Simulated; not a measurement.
# CH₄ (triplet): correlated methods under varied settings at distance H1–H2 along a hydrogen transfer = 0.969 Å

Aim: run CH₄ (triplet) at one geometry under a spread of methods and options, and see what each costs and gives.

The runs use an electronic-structure code, Gaussian basis; the settings change from run to run.

7 further runs of the same task are left out: 5 that didn't finish, 2 set aside as unsound or not needed.

## (1) The system

The geometry derives from fragments relaxed apart (PBE0/def2-TZVP) and kept rigid, so it is no stationary point. A hydrogen atom is moved between rigid fragments.

5 atoms, charge 0, spin multiplicity 3.

Atoms are counted from 1 here; the program's logs count them from 0.

Bond lengths: C3–H4 1.079 Å, C3–H5 1.079 Å. Angles: H4–C3–H5 134.8°.

Coordinates:

```xyz
5
CH4
H    -2.17466    0.00000    0.00000
H    -1.20566    0.00000    0.00000
C     0.18334    0.00000    0.00000
H     0.59781    0.00000    0.99616
H     0.59781    0.00000   -0.99616
```

## (2) CASSCF(4,4)/6-31G

File in.yaml:

```yaml
crystal:
  periodic: [false, false, false]
  atoms:
    - {symbol: H, position_ang: [-2.174659, 0.000000, 0.000000]}
    - {symbol: H, position_ang: [-1.205659, 0.000000, 0.000000]}
    - {symbol: C, position_ang: [0.183341, 0.000000, 0.000000]}
    - {symbol: H, position_ang: [0.597809, 0.000000, 0.996161]}
    - {symbol: H, position_ang: [0.597809, 0.000000, -0.996161]}
basis:
  gaussian: {orbitals: 6-31G, point_charges: [{charge: 1.00, position_ang: [4.404, 0.075, -0.064]}]}
magnetization: {spin_polarized: false, initial_magnetization: 2}
correlation: {active_space: {window: {electrons: 4, orbitals: 4}, states: [{multiplicity: 3, weights: [1, 0.5]}], root: 1}}
output: {forces: true}
```

On the command line:

```
> dft run in.yaml --threads 1 --pin off --events-out ev --progress --plain --max-ram 2393MiB
```

The program printed:

```text
Functional definition: HF
  name "HF"
  cite "Fock, Z. Phys. 61, 126 (1930) doi:10.1007/BF01340294"
  parent pbe
  exchange = exact_x
  correlation = 0
386 factors; integrals over basis functions are off by at most 1.2e-7 eV
mean field evaluation 1: about -1087.6617 eV, gradient 1.0e1 eV
mean field evaluation 2: about -1087.6601 eV, gradient 1.0e1 eV
mean field evaluation 4: about -1088.1508 eV, gradient 1.4e0 eV
mean field evaluation 8: about -1088.1584 eV, gradient 2.4e-6 eV
mean field -1088.15836447 eV, -39.9890823139 hartree, gradient 4.0e-6 eV, S^2 2.000000; 0 other end points of the search recorded, 0 dependent functions left out
reference -1088.15836447 eV, -39.9890823139 hartree; 6, 4 occupied and 11, 13 virtual orbitals, 386 factors
state -1088.97504283 eV, -40.0190946900 hartree
state -1082.05106059 eV, -39.7646430362 hartree
the calculation of the forces begins
Total energy: -1082.05106059 eV, -39.7646430362 hartree
Atom 0 at    -2.174659     0.000000     0.000000 Å, force    -5.936825    -0.000006     0.000447 eV/Å
Atom 1 at    -1.205659     0.000000     0.000000 Å, force     0.514994    -0.001122     0.000887 eV/Å
Atom 2 at     0.183341     0.000000     0.000000 Å, force     5.006691     0.007678    -0.000937 eV/Å
Atom 3 at     0.597809     0.000000     0.996161 Å, force     0.215624    -0.003233    -0.217835 eV/Å
Atom 4 at     0.597809     0.000000    -0.996161 Å, force     0.216282    -0.003287     0.216684 eV/Å
Dipole moment:     0.124467    -0.000655     0.001945 e Å
```

It took 0.15 s on 1 thread of AMD EPYC 9R45, shared host.

From the report: 36 determinants; active occupations (of the averaged states) 1.69, 1.20, 1.00, 0.10.

## (3) BCCD(T) on ROHF/6-31G

File in.yaml:

```yaml
crystal:
  periodic: [false, false, false]
  atoms:
    - {symbol: H, position_ang: [-2.174659, 0.000000, 0.000000]}
    - {symbol: H, position_ang: [-1.205659, 0.000000, 0.000000]}
    - {symbol: C, position_ang: [0.183341, 0.000000, 0.000000]}
    - {symbol: H, position_ang: [0.597809, 0.000000, 0.996161]}
    - {symbol: H, position_ang: [0.597809, 0.000000, -0.996161]}
basis:
  gaussian: {orbitals: 6-31G}
magnetization: {spin_polarized: false, initial_magnetization: 2}
correlation: {method: bccd_t, electrons: valence}
accuracy: high
```

Launched as before.

The program printed:

```text
Functional definition: HF
  name "HF"
  cite "Fock, Z. Phys. 61, 126 (1930) doi:10.1007/BF01340294"
  parent pbe
  exchange = exact_x
  correlation = 0
401 factors; integrals over basis functions are off by at most 3.3e-9 eV
mean field evaluation 1: about -1087.7287 eV, gradient 9.8e0 eV
mean field evaluation 2: about -1087.7271 eV, gradient 9.8e0 eV
mean field evaluation 4: about -1088.1947 eV, gradient 1.1e0 eV
mean field evaluation 8: about -1088.2007 eV, gradient 7.6e-7 eV
mean field evaluation 16: about -1088.2022 eV, gradient 8.9e-2 eV
mean field -1088.20068738 eV, -39.9906376522 hartree, gradient 2.3e-8 eV, S^2 2.000000; 1 other end points of the search recorded, 0 dependent functions left out
mean field evaluation 32: about -1088.6205 eV, gradient 1.6e0 eV
1 core orbitals not correlated: weight in the atoms' cores, before any rotation towards them, 1.000 or more for the frozen orbitals, at most 0.000 for the correlated occupied ones
reference -1088.20068738 eV, -39.9906376522 hartree; 5, 3 occupied and 11, 13 virtual orbitals, 401 factors
second order -2.28274982 eV of doubles, -0.21031796 eV of singles
cycle   1  -2.97464429 eV  change   -4.7e-1 eV  update   5.5e-2
cycle   2  -3.15756254 eV  change   -1.8e-1 eV  update   2.4e-2
cycle   3  -3.16480739 eV  change   -7.2e-3 eV  update   6.9e-3
cycle   4  -3.16438649 eV  change    4.2e-4 eV  update   3.3e-3
cycle   5  -3.16598637 eV  change   -1.6e-3 eV  update   1.4e-3
cycle   6  -3.16566328 eV  change    3.2e-4 eV  update   4.2e-4
cycle   7  -3.16584271 eV  change   -1.8e-4 eV  update   1.4e-4
cycle   8  -3.16570683 eV  change    1.4e-4 eV  update   4.9e-5
cycle   9  -3.16566590 eV  change    4.1e-5 eV  update   1.7e-5
cycle  10  -3.16566644 eV  change   -5.5e-7 eV  update   5.3e-6
cycle  11  -3.16566495 eV  change    1.5e-6 eV  update   1.5e-6
cycle  12  -3.16566344 eV  change    1.5e-6 eV  update   4.2e-7
cycle  13  -3.16566324 eV  change    2.0e-7 eV  update   1.0e-7
cycle  14  -3.16566325 eV  change   -2.0e-9 eV  update   4.0e-8
cycle  15  -3.16566329 eV  change   -4.2e-8 eV  update   2.2e-8
cycle  16  -3.16566329 eV  change   -6.6e-9 eV  update   1.4e-8
cycle  17  -3.16566327 eV  change    2.1e-8 eV  update   5.3e-8
cycle  18  -3.16566330 eV  change   -2.3e-8 eV  update   1.6e-8
cycle  19  -3.16566330 eV  change   -5.8e-9 eV  update   4.3e-9
cycle  20  -3.16566331 eV  change   -2.7e-9 eV  update   1.5e-9
cycle  21  -3.16566331 eV  change  -6.1e-10 eV  update  5.0e-10
perturbative correction -0.03665171 eV, -0.0013469256 hartree
Total energy: -1091.40300240 eV, -40.1083205586 hartree
```

Run time: 0.33 s. Hardware: 1 thread of AMD EPYC 9R45, shared host.

From the report: correlation -3.2023 eV; largest double amplitude 0.08.

## (4) BCCD(T) on ROHF/def2-SVPD

in.yaml, as its differences from that of step 3:

```diff
@@ -9,5 +9,4 @@
 basis:
-  gaussian: {orbitals: 6-31G}
+  gaussian: {orbitals: def2-SVPD, fitting: {mean_field: def2-universal-jkfit}}
 magnetization: {spin_polarized: false, initial_magnetization: 2}
-correlation: {method: bccd_t, electrons: valence}
-accuracy: high
+correlation: {method: bccd_t, electrons: valence, diis_vectors: 12}
```

Same command.

The program printed:

```text
Functional definition: HF
  name "HF"
  cite "Fock, Z. Phys. 61, 126 (1930) doi:10.1007/BF01340294"
  parent pbe
  exchange = exact_x
  correlation = 0
147 factors; integrals over basis functions are off by at most 3.5e-1 eV
mean field evaluation 1: about -1087.2582 eV, gradient 1.1e1 eV
mean field evaluation 2: about -1087.8108 eV, gradient 2.7e0 eV
mean field evaluation 4: about -1087.8594 eV, gradient 2.3e-1 eV
mean field evaluation 8: about -1087.8109 eV, gradient 2.7e0 eV
mean field -1087.86061843 eV, -39.9781403490 hartree, gradient 2.0e-6 eV, S^2 2.000000; 0 other end points of the search recorded, 0 dependent functions left out
mean field evaluation 16: about -1088.3239 eV, gradient 1.5e-1 eV
1 core orbitals not correlated: weight in the atoms' cores, before any rotation towards them, 1.000 or more for the frozen orbitals, at most 0.000 for the correlated occupied ones
reference -1087.86061843 eV, -39.9781403490 hartree; 5, 3 occupied and 46, 48 virtual orbitals, 147 factors
second order -4.01071153 eV of doubles, -0.22415055 eV of singles
cycle   1  -4.80395608 eV  change   -5.6e-1 eV  update   5.4e-2
cycle   2  -4.97459799 eV  change   -1.7e-1 eV  update   2.0e-2
cycle   3  -4.98612174 eV  change   -1.2e-2 eV  update   7.5e-3
cycle   4  -4.98249379 eV  change    3.6e-3 eV  update   3.5e-3
cycle   5  -4.98210940 eV  change    3.8e-4 eV  update   1.5e-3
cycle   6  -4.98209592 eV  change    1.3e-5 eV  update   5.3e-4
cycle   7  -4.98210364 eV  change   -7.7e-6 eV  update   1.9e-4
cycle   8  -4.98204045 eV  change    6.3e-5 eV  update   6.6e-5
cycle   9  -4.98200546 eV  change    3.5e-5 eV  update   2.0e-5
cycle  10  -4.98199881 eV  change    6.7e-6 eV  update   6.8e-6
perturbative correction -0.11166069 eV, -0.0041034546 hartree
Total energy: -1092.95427793 eV, -40.1653288828 hartree
```

Wall time 0.72 s (1 thread of AMD EPYC 9R45, shared host).

From the report: correlation -5.0937 eV; largest double amplitude 0.05.

## (5) CCSD(T)/6-31G

in.yaml, as its differences from that of step 4:

```diff
@@ -9,4 +9,6 @@
 basis:
-  gaussian: {orbitals: def2-SVPD, fitting: {mean_field: def2-universal-jkfit}}
+  gaussian: {orbitals: 6-31G, point_charges: [{charge: 0.50, position_ang: [3.950, -0.650, 0.050]}]}
 magnetization: {spin_polarized: false, initial_magnetization: 2}
-correlation: {method: bccd_t, electrons: valence, diis_vectors: 12}
+hamiltonian: {xc: {name: PBE0}}
+correlation: {method: ccsd_t, electrons: all, diis_vectors: 2}
+output: {forces: true}
```

Same command.

The program printed:

```text
Functional definition: PBE0
  name "PBE0"
  cite "Adamo & Barone, J. Chem. Phys. 110, 6158 (1999) doi:10.1063/1.478522"
  cite "Perdew, Burke & Ernzerhof, Phys. Rev. Lett. 77, 3865 (1996) doi:10.1103/PhysRevLett.77.3865"
  parent pbe
  parameter a = 0.25
  parameter kappa = 0.804
  parameter beta = 0.06672455060314922
  exchange = (1 - a)*pbe_x(kappa = kappa, mu = beta*pi^2/3) + a*exact_x
  correlation = pbe_c(beta = beta)
255 factors; integrals over basis functions are off by at most 6.3e-4 eV
mean field evaluation 1: about -1093.9697 eV, gradient 1.8e1 eV
mean field evaluation 2: about -1093.9621 eV, gradient 1.9e1 eV
mean field evaluation 4: about -1095.0907 eV, gradient 1.4e0 eV
mean field evaluation 8: about -1095.1033 eV, gradient 4.1e-3 eV
mean field -1095.10331668 eV, -40.2443046004 hartree, gradient 1.4e-6 eV, S^2 2.000000; 0 other end points of the search recorded, 0 dependent functions left out
mean field evaluation 16: about -1087.7477 eV, gradient 9.1e0 eV
reference -1088.10899670 eV, -39.9872680818 hartree; 6, 4 occupied and 11, 13 virtual orbitals, 255 factors
second order -2.37034047 eV of doubles, -0.27192280 eV of singles
cycle   1  -3.04745337 eV  change   -4.0e-1 eV  update   5.0e-2
cycle   2  -3.24141519 eV  change   -1.9e-1 eV  update   2.1e-2
cycle   3  -3.25824958 eV  change   -1.7e-2 eV  update   5.6e-3
cycle   4  -3.26006774 eV  change   -1.8e-3 eV  update   2.2e-3
cycle   5  -3.26040719 eV  change   -3.4e-4 eV  update   7.3e-4
cycle   6  -3.26087804 eV  change   -4.7e-4 eV  update   2.1e-4
cycle   7  -3.26105493 eV  change   -1.8e-4 eV  update   7.1e-5
cycle   8  -3.26112294 eV  change   -6.8e-5 eV  update   2.3e-5
cycle   9  -3.26114183 eV  change   -1.9e-5 eV  update   8.5e-6
cycle  10  -3.26114867 eV  change   -6.8e-6 eV  update   3.5e-6
cycle  11  -3.26114992 eV  change   -1.3e-6 eV  update   1.5e-6
perturbative correction -0.04126664 eV, -0.0015165209 hartree
the calculation of the forces begins
Total energy: -1091.41141325 eV, -40.1086296518 hartree
Atom 0 at    -2.174659     0.000000     0.000000 Å, force     0.415537     0.001138    -0.000030 eV/Å
Atom 1 at    -1.205659     0.000000     0.000000 Å, force     0.154512     0.000258     0.000476 eV/Å
Atom 2 at     0.183341     0.000000     0.000000 Å, force    -1.591056    -0.034639    -0.001321 eV/Å
Atom 3 at     0.597809     0.000000     0.996161 Å, force     0.511367     0.018114     0.200906 eV/Å
Atom 4 at     0.597809     0.000000    -0.996161 Å, force     0.512558     0.017766    -0.199702 eV/Å
Dipole moment:     0.053330     0.003677    -0.000911 e Å
```

It took 0.51 s on 1 thread of AMD EPYC 9R45, shared host.

From the report: correlation -3.3024 eV; T1 0.026; largest double amplitude 0.08. The orbitals are Kohn-Sham ones, so correlation energy and T1 don't compare with those on Hartree-Fock orbitals.

(Part 1 of 2 ends here.)
